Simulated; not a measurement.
# C2H2F radical: single points with varied inputs

Aim: run C2H2F radical under a spread of inputs, and see what each costs and gives.

The runs use an electronic-structure code, Gaussian basis; the settings change from run to run.

### 1 The relaxed structure

The structure was relaxed beforehand with PBE0-D4 in a triple-zeta def2 set.

5 atoms, charge 0, spin multiplicity 2.

Atoms are counted from 1 here; the program's logs count them from 0.

Bond lengths: C1–C2 1.309 Å, C1–H4 1.087 Å, C1–H5 1.080 Å, C2–F3 1.302 Å. Angles: C2–C1–H4 120.7°, C2–C1–H5 119.9°, H4–C1–H5 119.4°, C1–C2–F3 130.3°.

Geometry (Å):

```xyz
5
C2H2F
C     0.48821   -0.20036    0.00838
C    -0.59273    0.39366    0.44709
F    -1.72557    0.62952   -0.14894
H     0.53471   -0.59035   -1.00543
H     1.34518   -0.30616    0.65751
```

### 2 CAM-B3LYP/x2c-TZVPPall

Options: multiplicity 4, D4 dispersion.

Contents of in.yaml:

```yaml
crystal:
  periodic: [false, false, false]
  atoms:
    - {symbol: C, position_ang: [0.488210, -0.200364, 0.008381]}
    - {symbol: C, position_ang: [-0.592731, 0.393665, 0.447086]}
    - {symbol: F, position_ang: [-1.725569, 0.629518, -0.148942]}
    - {symbol: H, position_ang: [0.534708, -0.590355, -1.005434]}
    - {symbol: H, position_ang: [1.345181, -0.306164, 0.657508]}
basis:
  gaussian: {orbitals: x2c-TZVPPall}
magnetization: {spin_polarized: true, initial_magnetization: 3}
hamiltonian: {xc: {name: CAM-B3LYP}, dispersion: d4}
```

Command:

```
dft run in.yaml --threads 2 --pin off --events-out ev --progress --plain --max-ram 32768MiB --backend cpu
```

The log of the run:

```text
Functional definition: CAM-B3LYP
  name "CAM-B3LYP"
  cite "Yanai, Tew & Handy, Chem. Phys. Lett. 393, 51 (2004) doi:10.1016/j.cplett.2004.06.011"
  cite "Iikura, Tsuneda, Yanai & Hirao, J. Chem. Phys. 115, 3540 (2001) doi:10.1063/1.1383587"
  cite "Becke, Phys. Rev. A 38, 3098 (1988) doi:10.1103/PhysRevA.38.3098"
  cite "Lee, Yang & Parr, Phys. Rev. B 37, 785 (1988) doi:10.1103/PhysRevB.37.785"
  cite "Vosko, Wilk & Nusair, Can. J. Phys. 58, 1200 (1980) doi:10.1139/p80-159"
  parameter alpha = 0.19
  parameter beta = 0.46
  parameter omega = 0.33/bohr
  parameter ac = 0.81
  # Exact exchange under (alpha + beta erf(omega r))/r, Becke's under what is left of 1/r.
  exchange = (1 - alpha - beta)*b88_x + beta*b88_x_sr(omega) + alpha*exact_x + beta*exact_x_lr(omega)
  correlation = (1 - ac)*vwn5_c + ac*lyp_c
634 factors; their error is unknown
147 factors; integrals over basis functions are off by at most 1.0e-5 eV
mean field evaluation 1: about -4816.2809 eV, gradient 2.4e1 eV
mean field evaluation 2: about -4817.3846 eV, gradient 2.0e1 eV
mean field evaluation 4: about -4819.1077 eV, gradient 2.3e0 eV
mean field evaluation 8: about -4819.1314 eV, gradient 3.8e-2 eV
mean field evaluation 16: about -4819.1359 eV, gradient 2.0e-5 eV
mean field -4819.13593181 eV, -177.0999789662 hartree, gradient 2.0e-5 eV, S^2 3.756287; 0 other end points of the search recorded, 0 dependent functions left out
reference -4819.13602382 eV, -177.0999823476 hartree; 13, 10 occupied and 108, 111 virtual orbitals, 634 factors
Total energy: -4819.17410148 eV, -177.1013816757 hartree
Relativity: scalar
```

It took 2.3 s on 2 threads, shared host.

⟨S²⟩ 3.756.

### 3 PBE0-DH/6-31G

This run has charge -1, multiplicity 1, density fitting with def2-universal-jkfit.

in.yaml, as its differences from that of step 2:

```diff
@@ -9,4 +9,4 @@
 basis:
-  gaussian: {orbitals: x2c-TZVPPall}
-magnetization: {spin_polarized: true, initial_magnetization: 3}
-hamiltonian: {xc: {name: CAM-B3LYP}, dispersion: d4}
+  gaussian: {orbitals: 6-31G, fitting: {mean_field: def2-universal-jkfit}}
+total_charge: -1
+hamiltonian: {xc: {name: PBE0-DH}}
```

Same command.

The log of the run:

```text
Functional definition: PBE0-DH
  name "PBE0-DH"
  cite "Brémond & Adamo, J. Chem. Phys. 135, 024106 (2011) doi:10.1063/1.3604569"
  cite "Perdew, Burke & Ernzerhof, Phys. Rev. Lett. 77, 3865 (1996) doi:10.1103/PhysRevLett.77.3865"
  parameter a = 1/2
  parameter c = 1/8
  exchange = (1 - a)*pbe_x + a*exact_x
  correlation = (1 - c)*pbe_c + c*(mp2_os + mp2_ss)
263 factors; integrals over basis functions are off by at most 4.1e-2 eV
mean field evaluation 1: about -4808.0356 eV, gradient 3.7e1 eV
mean field evaluation 2: about -4808.0345 eV, gradient 3.7e1 eV
mean field evaluation 4: about -4810.7509 eV, gradient 1.8e0 eV
mean field evaluation 8: about -4810.7628 eV, gradient 6.8e-2 eV
mean field evaluation 16: about -4810.7629 eV, gradient 1.2e-6 eV
mean field -4810.76286771 eV, -176.7922745363 hartree, gradient 1.2e-6 eV, S^2 0.000000; 0 other end points of the search recorded, 0 dependent functions left out
3 core orbitals not correlated: weight in the atoms' cores, before any rotation towards them, 1.000 or more for the frozen orbitals, at most 0.000 for the correlated occupied ones
reference -4810.76287646 eV, -176.7922748577 hartree; 9, 9 occupied and 19, 19 virtual orbitals, 263 factors
second order -9.84498968 eV of doubles, -0.00000000 eV of singles
Total energy: -4811.99350017 eV, -176.8374994448 hartree
```

Wall time 0.6 s (2 threads, shared host).

### 4 LC-wPBE/aug-cc-pVDZ

This run has finite nuclei.

in.yaml, as its differences from that of step 3:

```diff
@@ -9,4 +9,4 @@
 basis:
-  gaussian: {orbitals: 6-31G, fitting: {mean_field: def2-universal-jkfit}}
-total_charge: -1
-hamiltonian: {xc: {name: PBE0-DH}}
+  gaussian: {orbitals: aug-cc-pVDZ, nuclear_model: gaussian}
+magnetization: {spin_polarized: true, initial_magnetization: 1}
+hamiltonian: {xc: {name: LC-wPBE}}
```

Same command.

The log of the run:

```text
Functional definition: LC-wPBE
  name "LC-wPBE"
  cite "Vydrov & Scuseria, J. Chem. Phys. 125, 234109 (2006) doi:10.1063/1.2409292"
  cite "Heyd & Scuseria, J. Chem. Phys. 120, 7274 (2004) doi:10.1063/1.1668634"
  cite "Ernzerhof & Perdew, J. Chem. Phys. 109, 3313 (1998) doi:10.1063/1.476928"
  cite "Perdew, Burke & Ernzerhof, Phys. Rev. Lett. 77, 3865 (1996) doi:10.1103/PhysRevLett.77.3865"
  parent pbe
  parameter omega = 0.4/bohr
  exchange = pbe_x_sr(omega) + exact_x_lr(omega)
  correlation = pbe_c
770 factors; their error is unknown
432 factors; integrals over basis functions are off by at most 6.2e-6 eV
mean field evaluation 1: about -4815.1606 eV, gradient 2.3e1 eV
mean field evaluation 2: about -4816.4406 eV, gradient 1.7e1 eV
mean field evaluation 4: about -4817.7445 eV, gradient 1.1e0 eV
mean field evaluation 8: about -4817.7646 eV, gradient 1.7e-1 eV
mean field evaluation 16: about -4817.7362 eV, gradient 5.5e-4 eV
mean field -4817.73618466 eV, -177.0485392073 hartree, gradient 2.8e-5 eV, S^2 0.768133; 0 other end points of the search recorded, 0 dependent functions left out
reference -4817.73618467 eV, -177.0485392076 hartree; 12, 11 occupied and 75, 76 virtual orbitals, 770 factors
Total energy: -4817.73618467 eV, -177.0485392076 hartree
```

It took 2.6 s on 2 threads, shared host.

⟨S²⟩ 0.768.

### 5 PBE0-DH/6-31++G**

Options: a point charge of 1.00 e beside it, high accuracy.

in.yaml, as its differences from that of step 4:

```diff
@@ -9,4 +9,6 @@
 basis:
-  gaussian: {orbitals: aug-cc-pVDZ, nuclear_model: gaussian}
+  gaussian: {orbitals: "6-31++G**", point_charges: [{charge: 1.00, position_ang: [4.708, -0.087, -1.000]}]}
 magnetization: {spin_polarized: true, initial_magnetization: 1}
-hamiltonian: {xc: {name: LC-wPBE}}
+hamiltonian: {xc: {name: PBE0-DH}}
+accuracy: high
+output: {forces: true}
```

The command is unchanged.

The log of the run:

```text
Functional definition: PBE0-DH
  name "PBE0-DH"
  cite "Brémond & Adamo, J. Chem. Phys. 135, 024106 (2011) doi:10.1063/1.3604569"
  cite "Perdew, Burke & Ernzerhof, Phys. Rev. Lett. 77, 3865 (1996) doi:10.1103/PhysRevLett.77.3865"
  parameter a = 1/2
  parameter c = 1/8
  exchange = (1 - a)*pbe_x + a*exact_x
  correlation = (1 - c)*pbe_c + c*(mp2_os + mp2_ss)
1387 factors; integrals over basis functions are off by at most 3.0e-9 eV
mean field evaluation 1: about -4809.1851 eV, gradient 2.8e1 eV
mean field evaluation 2: about -4809.2307 eV, gradient 2.8e1 eV
mean field evaluation 4: about -4812.8199 eV, gradient 4.0e0 eV
mean field evaluation 8: about -4812.9231 eV, gradient 3.5e-1 eV
mean field evaluation 16: about -4812.9285 eV, gradient 4.8e-4 eV
mean field -4812.92849039 eV, -176.8718597017 hartree, gradient 6.8e-8 eV, S^2 0.778019; 0 other end points of the search recorded, 0 dependent functions left out
3 core orbitals not correlated: weight in the atoms' cores, before any rotation towards them, 1.000 or more for the frozen orbitals, at most 0.000 for the correlated occupied ones
reference -4812.92849290 eV, -176.8718597941 hartree; 9, 8 occupied and 57, 58 virtual orbitals, 1387 factors
second order -14.09086979 eV of doubles, -0.00000000 eV of singles
the calculation of the forces begins
mean field evaluation 32: about -4812.9285 eV, gradient 6.8e-8 eV
Total energy: -4814.68985163 eV, -176.9365885333 hartree
Atom 0 at     0.488210    -0.200364     0.008381 Å, force     0.536409    -0.158722    -0.389061 eV/Å
Atom 1 at    -0.592731     0.393665     0.447086 Å, force    -0.528010     0.277997     0.123356 eV/Å
Atom 2 at    -1.725569     0.629518    -0.148942 Å, force     0.258320    -0.086018     0.090753 eV/Å
Atom 3 at     0.534708    -0.590355    -1.005434 Å, force    -0.095694    -0.018735     0.075955 eV/Å
Atom 4 at     1.345181    -0.306164     0.657508 Å, force    -0.161027    -0.037518     0.106084 eV/Å
Dipole moment:     0.021901    -0.059993     0.004559 e Å
```

Wall time 11 s (2 threads, shared host).

Largest force 0.681 eV/Å, dipole 0.31 D, ⟨S²⟩ 0.778.

### 6 RPBE/cc-pVDZ

Set apart from the defaults: restricted open-shell orbitals, a grid of angular degree 11, relativity set to scalar.

in.yaml, as its differences from that of step 5:

```diff
@@ -9,6 +9,5 @@
 basis:
-  gaussian: {orbitals: "6-31++G**", point_charges: [{charge: 1.00, position_ang: [4.708, -0.087, -1.000]}]}
-magnetization: {spin_polarized: true, initial_magnetization: 1}
-hamiltonian: {xc: {name: PBE0-DH}}
-accuracy: high
+  gaussian: {orbitals: cc-pVDZ, final_grid: {core_spheres: 5, valence_spheres: 4, degree: 11}}
+magnetization: {spin_polarized: false, initial_magnetization: 1}
+hamiltonian: {xc: {name: RPBE}, pseudopotentials: {relativity: scalar}}
 output: {forces: true}
```

Launched as before.

The log of the run:

```text
Functional definition: RPBE
  name "RPBE"
  cite "Hammer, Hansen & Nørskov, Phys. Rev. B 59, 7413 (1999) doi:10.1103/PhysRevB.59.7413"
  cite "Perdew, Burke & Ernzerhof, Phys. Rev. Lett. 77, 3865 (1996) doi:10.1103/PhysRevLett.77.3865"
  parameter kappa = 0.804
  parameter beta = 0.06672455060314922
  exchange = rpbe_x(kappa = kappa, mu = beta*pi^2/3)
  correlation = pbe_c(beta = beta)
612 factors; their error is unknown
mean field evaluation 1: about -4817.6229 eV, gradient 4.6e1 eV
mean field evaluation 2: about -4804.3247 eV, gradient 7.7e1 eV
mean field evaluation 4: about -4823.2792 eV, gradient 3.8e0 eV
mean field evaluation 8: about -4823.2956 eV, gradient 4.1e-1 eV
mean field evaluation 16: about -4817.5894 eV, gradient 4.6e1 eV
mean field -4823.29610366 eV, -177.2528624619 hartree, gradient 1.4e-5 eV, S^2 0.750000; 0 other end points of the search recorded, 0 dependent functions left out
the calculation of the forces begins
reference -4823.29611499 eV, -177.2528628782 hartree; 12, 11 occupied and 40, 41 virtual orbitals, 612 factors
Total energy: -4823.29611499 eV, -177.2528628782 hartree
Relativity: scalar
Atom 0 at     0.488210    -0.200364     0.008381 Å, force     0.936731    -0.447974    -0.197663 eV/Å
Atom 1 at    -0.592731     0.393665     0.447086 Å, force    -0.082595     0.457130     1.157527 eV/Å
Atom 2 at    -1.725569     0.629518    -0.148942 Å, force    -1.328112     0.261651    -0.739245 eV/Å
Atom 3 at     0.534708    -0.590355    -1.005434 Å, force    -0.089207    -0.159666    -0.533617 eV/Å
Atom 4 at     1.345181    -0.306164     0.657508 Å, force     0.563183    -0.111140     0.312998 eV/Å
Dipole moment:     0.108639    -0.065047    -0.058677 e Å
```

Wall time 0.97 s (2 threads, shared host).

Largest force 1.542 eV/Å, dipole 0.67 D.

[end of part 1 of 2]
